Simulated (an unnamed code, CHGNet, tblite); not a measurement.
Lattice parameter a of zinc-blende InSb: levels of theory against measurement

Reference value: 6.468 Å (measured, static lattice: zero-point anharmonic expansion removed; as tabulated in Mejia-Rodriguez and Trickey (2018), arXiv:1807.09216).

```
level (code)           value (Å)  error (%)
---------------------  ---------  ---------
IPEA1-xTB (tblite)         6.513      +0.70
CHGNet 0.3.0 (CHGNet)      6.644      +2.72
LDA (unnamed code)               6.450      -0.28
PBE (unnamed code)               6.635      +2.58
r²SCAN-D4 (unnamed code)         6.532      +0.99
```

Leaving aside IPEA1-xTB, which can be fitted to such values or carry a doubt: Of these levels LDA (-0.28 %) comes nearest. CHGNet 0.3.0 (+2.72 %) lies farthest from it. Within 2 %: LDA, r²SCAN-D4.

Published values of wave-function and many-body methods: 6.463 Å (published RPA@PBE value, static lattice, standard PAW; Klimeš et al. (2015), arXiv:1508.02562).

IPEA1-xTB: this parameter set was refitted to ionisation energies, not structures. IPEA1-xTB: this level closes the gap of the solid. IPEA1-xTB: the run uses a supercell at the zone centre in place of a k mesh. Cutoffs differ between the levels. The unnamed code's density-functional and Hartree–Fock values are scalar-relativistic unless marked +SOC, with PAW data made under PBE.

Machine-learned potentials (CHGNet 0.3.0) are trained on DFT data, which may include these solids.

Differences are worked out from the printed values.

The unnamed code is a program for electronic structure.
